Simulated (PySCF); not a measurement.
Rock-salt LiCl: Hartree–Fock at its full settings (GTH-HF pseudopotentials, triple-zeta basis with corrections from quadruple-zeta and from a 4×4×4 k mesh) and at cheaper ones (GTH-PADE pseudopotentials, minimal GTH-SZV basis, 2×2×2 k mesh), in a cell of 2 atoms. The shifts thus hold the change of pseudopotential as well as those of basis and k mesh.

| level and setting | lattice parameter a (Å) | bulk modulus (GPa) |
|---|---|---|
| Hartree–Fock (PySCF) | 5.248 | 30.2 |
| Hartree–Fock/GTH-SZV (2×2×2 k mesh) (PySCF) | 5.430 | 32.0 |

Largest shifts from the full settings: lattice constant a +3.47 % (Hartree–Fock/GTH-SZV (2×2×2 k mesh)), against a difference of +3.51 % of the full result from the reference 5.07 Å (measured, static lattice: zero-point anharmonic expansion removed, sources range from 5.056 to 5.072; as tabulated in Mejia-Rodriguez and Trickey (2018), arXiv:1807.09216); bulk modulus +6 % (Hartree–Fock/GTH-SZV (2×2×2 k mesh)), against a difference of -22 % of the full result from the reference 38.7 GPa (measured, 0 K value with the zero-point phonon effect removed, sources range from 37.3 to 38.7; as tabulated in Mejia-Rodriguez and Trickey (2018), arXiv:1807.09216).

Run with cheap settings on purpose, which may leave them unconverged: Hartree–Fock/GTH-SZV (2×2×2 k mesh).
